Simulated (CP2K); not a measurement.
# PBE/TZV2P-MOLOPT-PBE-GTH (core potential) run of H2S (hydrogen sulfide)

What is the energy change on altering one bond length of H2S (hydrogen sulfide) at PBE/TZV2P-MOLOPT-PBE-GTH (core potential)? 

The calculation is run with CP2K 2026.2.

**The experiment to reproduce.**

NIST CCCBDB quotes, for the gas: dipole moment 0.97 D.

The runs below are set against these values where they give the same quantity.

## 1. The molecule

H2S: 3 atoms, total charge 0, spin state singlet. SMILES: `S`. The coordinates come from a PBE0-D4/def2-TZVP relaxation.

Bond lengths: S1–H2 1.341 Å, S1–H3 1.341 Å. Angles: H2–S1–H3 92.3°.

## 2. A single-point energy at PBE/TZV2P-MOLOPT-PBE-GTH (core potential)

The input, gas.inp:

```
&FORCE_EVAL
  METHOD Quickstep
  &DFT
    BASIS_SET_FILE_NAME BASIS_MOLOPT_UZH
    POTENTIAL_FILE_NAME POTENTIAL_UZH
    &QS
      METHOD GPW
      EPS_DEFAULT 1.0E-10
    &END
    &MGRID
      CUTOFF 400
      REL_CUTOFF 50
      NGRIDS 4
    &END
    # isolated system
    &POISSON
      PERIODIC NONE
      POISSON_SOLVER MULTIPOLE
    &END
    # SCF settings
    &SCF
      SCF_GUESS ATOMIC
      EPS_SCF 1.0E-06
      MAX_SCF 30
      &OT
        MINIMIZER DIIS
        PRECONDITIONER FULL_SINGLE_INVERSE
      &END
      &OUTER_SCF
        EPS_SCF 1.0E-06
        MAX_SCF 5
      &END
    &END
    &XC
      &XC_FUNCTIONAL PBE
      &END
    &END
    # extra output
    &PRINT
      &MOMENTS
        PERIODIC F
        REFERENCE COM
        MAX_MOMENT 1
      &END
      &MO_CUBES
        NLUMO 1
        NHOMO -1
        WRITE_CUBE F
      &END
      &HIRSHFELD OFF
      &END
    &END
  &END
  # atoms, cell and kinds
  &SUBSYS
    &CELL
      ABC 8.1 8.7 7.7
      PERIODIC NONE
    &END
    &COORD
      S      0.495500    -0.280600     0.243900
      H      0.097900     0.997700     0.162400
      H     -0.593400    -0.717100    -0.406300
    &END
    &TOPOLOGY
      &CENTER_COORDINATES
      &END
    &END
    &KIND S
      BASIS_SET TZV2P-MOLOPT-PBE-GTH-q6
      POTENTIAL GTH-PBE-q6
    &END
    &KIND H
      BASIS_SET TZV2P-MOLOPT-PBE-GTH-q1
      POTENTIAL GTH-PBE-q1
    &END
  &END
&END

&GLOBAL
  PROJECT gas
  RUN_TYPE ENERGY
  PRINT_LEVEL MEDIUM
&END
```

Run with:

```bash
$ OMP_NUM_THREADS=1 cp2k.psmp -i gas.inp -o gas.out
```

Standard output, shortened:

```text
CP2K| version string:                                       CP2K version 2026.2
[...]
 GLOBAL| Method name                                                        CP2K
[...]
 GLOBAL| Run type                                                         ENERGY
[...]
 DFT| Spin restricted Kohn-Sham (RKS) calculation                            RKS
 DFT| Multiplicity                                                             1
[...]
 DFT| Charge                                                                   0
[...]
 FUNCTIONAL| PBE:
 QS| Method:                                                                 GPW
[...]
 QS| Density cutoff [a.u.]:                                                200.0
[...]
 QS| Relative density cutoff [a.u.]:                                        25.0
[...]
                             - Atoms:                                          3
[...]
                             - Spherical basis functions:                     57
[...]
 Number of electrons:                                                          8
[...]
     1 OT DIIS     0.80E-01    0.5     0.20295979       -10.8962206042 -1.09E+01
[...]
    17 OT DIIS     0.80E-01    0.5     0.00000066       -11.3904473854 -2.75E-11
  *** SCF run converged in    17 steps ***
[...]
  Overlap energy of the core charge distribution:               0.00000024632879
  Self energy of the core charge distribution:                -26.98554130885641
  Core Hamiltonian energy:                                      6.33619742330365
  Hartree energy:                                              12.18425976659336
  Exchange-correlation energy:                                 -2.92536351276944
  Total energy:                                               -11.39044738540005
[...]
                     Mulliken Population Analysis
 #  Atom  Element  Kind  Atomic population                           Net charge
       1     S        1          6.155280                             -0.155280
       2     H        2          0.922777                              0.077223
       3     H        2          0.921943                              0.078057
 # Total charge                              8.000000                  0.000000
[...]
  Dipole moment [Debye]
    X= -0.7667065E+00 Y=  0.4311820E+00 Z= -0.3797040E+00  Total=      0.9580877
[...]
 HOMO - LUMO gap [eV] :    5.808952
 ENERGY| Total FORCE_EVAL ( QS ) energy [hartree]            -11.390447385400051
[...]
```

Run time: 9.6 s. Hardware: 1 thread of Arm Neoverse V2, shared host; peak memory 0.49 GiB.

## 3. The distorted shape, same level

The input, molecule.inp:

```
&FORCE_EVAL
 METHOD QUICKSTEP
 &DFT
  BASIS_SET_FILE_NAME BASIS_MOLOPT_UZH
  POTENTIAL_FILE_NAME POTENTIAL_UZH
  ! Quickstep
  &QS
   METHOD GPW
   EPS_DEFAULT 1.0E-10
  &END QS
  ! real-space grids
  &MGRID
   CUTOFF 400
   REL_CUTOFF 50
   NGRIDS 4
  &END MGRID
  ! no periodic images
  &POISSON
   PERIODIC NONE
   POISSON_SOLVER MULTIPOLE
  &END POISSON
  &SCF
   SCF_GUESS ATOMIC
   EPS_SCF 1.0E-06
   MAX_SCF 50
   &OT
    MINIMIZER DIIS
    PRECONDITIONER FULL_ALL
   &END OT
   &OUTER_SCF
    EPS_SCF 1.0E-06
    MAX_SCF 5
   &END OUTER_SCF
  &END SCF
  &XC
   &XC_FUNCTIONAL PBE
   &END XC_FUNCTIONAL
  &END XC
  &PRINT
   &MOMENTS
    PERIODIC F
    REFERENCE COM
    MAX_MOMENT 1
   &END MOMENTS
   &MO_CUBES
    NLUMO 5
    NHOMO -1
    WRITE_CUBE F
   &END MO_CUBES
   &HIRSHFELD OFF
   &END HIRSHFELD
  &END PRINT
 &END DFT
 ! atoms, cell and kinds
 &SUBSYS
  &CELL
   ABC 8.4 8.8 7.8
   PERIODIC NONE
  &END CELL
  &COORD
   SCALED T
   S    0.58425786   0.45960994   0.55418192
   H    0.53692452   0.60487131   0.54373321
   H    0.41574214   0.39512869   0.44581808
  &END COORD
  &KIND S
   BASIS_SET TZV2P-MOLOPT-PBE-GTH-q6
   POTENTIAL GTH-PBE-q6
  &END KIND
  &KIND H
   BASIS_SET TZV2P-MOLOPT-PBE-GTH-q1
   POTENTIAL GTH-PBE-q1
  &END KIND
 &END SUBSYS
&END FORCE_EVAL

&GLOBAL
 PROJECT_NAME molecule
 RUN_TYPE ENERGY
 PRINT_LEVEL MEDIUM
&END GLOBAL
```

Run with:

```bash
$ OMP_NUM_THREADS=1 cp2k.psmp molecule.inp > molecule.out
```

Standard output, shortened:

```text
CP2K| version string:                                       CP2K version 2026.2
[...]
 GLOBAL| Method name                                                        CP2K
[...]
 GLOBAL| Run type                                                         ENERGY
[...]
 DFT| Spin restricted Kohn-Sham (RKS) calculation                            RKS
 DFT| Multiplicity                                                             1
[...]
 DFT| Charge                                                                   0
[...]
 FUNCTIONAL| PBE:
 QS| Method:                                                                 GPW
[...]
 QS| Density cutoff [a.u.]:                                                200.0
[...]
 QS| Relative density cutoff [a.u.]:                                        25.0
[...]
                             - Atoms:                                          3
[...]
                             - Spherical basis functions:                     57
[...]
 Number of electrons:                                                          8
[...]
     1 OT DIIS     0.15E+00    0.5     0.27647240       -10.2148436965 -1.02E+01
[...]
    31 OT DIIS     0.15E+00    0.6     0.00000075       -11.3515259228 -1.36E-11
  *** SCF run converged in    31 steps ***
[...]
  Overlap energy of the core charge distribution:               0.00000012328396
  Self energy of the core charge distribution:                -26.98554130885641
  Core Hamiltonian energy:                                      6.13223607793390
  Hartree energy:                                              12.34092180894694
  Exchange-correlation energy:                                 -2.83914262413023
  Total energy:                                               -11.35152592282184
[...]
                     Mulliken Population Analysis
 #  Atom  Element  Kind  Atomic population                           Net charge
       1     S        1          6.158128                             -0.158128
       2     H        2          0.913111                              0.086889
       3     H        2          0.928761                              0.071239
 # Total charge                              8.000000                  0.000000
[...]
  Dipole moment [Debye]
    X= -0.7595094E+00 Y=  0.4354340E+00 Z= -0.3754289E+00  Total=      0.9525776
[...]
 HOMO - LUMO gap [eV] :    3.530419
 ENERGY| Total FORCE_EVAL ( QS ) energy [hartree]            -11.351525922821837
[...]
```

It took 19 s on 1 thread of Arm Neoverse V2, shared host; peak memory 0.52 GiB.

## 4. Outcome

Level: PBE/TZV2P-MOLOPT-PBE-GTH (core potential).

| quantity | value |
| --- | --- |
| first shape: total energy | -11.39045 Eh |
| first shape: dipole moment | 0.96 D |
| first shape: HOMO energy | -6.15 eV |
| first shape: LUMO energy | -0.34 eV |
| first shape: HOMO–LUMO gap | 5.81 eV |
| distorted shape: total energy | -11.35153 Eh |
| distorted shape: dipole moment | 0.95 D |
| distorted shape: HOMO energy | -6.10 eV |
| distorted shape: LUMO energy | -2.57 eV |
| distorted shape: HOMO–LUMO gap | 3.53 eV |
| energy change with the S1–H3 bond stretched from 1.341 to 1.744 Å | 1.059 eV |

What this shows: With the S1–H3 bond stretched from 1.341 to 1.744 Å the energy rises by 1.06 eV (24 kcal/mol). The first shape isn't relaxed at this level, so the change isn't measured from a minimum. Experiment gives 0.97 D for the dipole moment (NIST CCCBDB), so the computed value is 0.01 D (1.2 %) too low.
